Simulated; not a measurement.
Chalcopyrite ZnSiP₂, treated with BLYP (PAW).

Settings: plane-wave cutoff 520 eV, 10×10×10 k mesh, Fermi–Dirac smearing 0.01 eV, scalar-relativistic PAW data made under PBE.

Cell (relaxed at this level):

```
ZnP2Si
1.0
   -2.75234     2.75234     5.35069
    2.75234    -2.75234     5.35069
    2.75234     2.75234    -5.35069
Zn Si P
2 2 4
Direct
  0.00000   0.00000   0.00000
  0.75000   0.25000   0.50000
  0.50000   0.50000   0.00000
  0.25000   0.75000   0.50000
  0.87500   0.85582   0.48082
  0.14418   0.62500   0.01918
  0.37500   0.39418   0.51918
  0.60582   0.12500   0.98082
```

Q: Predict the bulk modulus B0, band gap, smallest direct gap on the k points sampled and pressure derivative B′ of the bulk modulus.

A: 
- bulk modulus B0 = 72.3 GPa
- band gap = 1.63 eV
- smallest direct gap on the k points sampled = 1.64 eV
- pressure derivative B′ of the bulk modulus = 4.6

Measured, for comparison: band gap 2.1 eV (temperature not stated, not corrected to a static lattice, single crystal, optical, our sources range from 2.07 to 2.30; as tabulated in Martinez et al. (2015), arXiv:1506.05371). Computed (rounded) less measured: band gap -0.47 eV (-0.44 eV to -0.67 eV over the range).

Note: the bulk modulus comes from volumes at which shape and atoms were relaxed.

Computed values are for the static lattice.

Cost on a shared machine: about 17 core-minutes (a rough figure).

The program is a first-principles code.
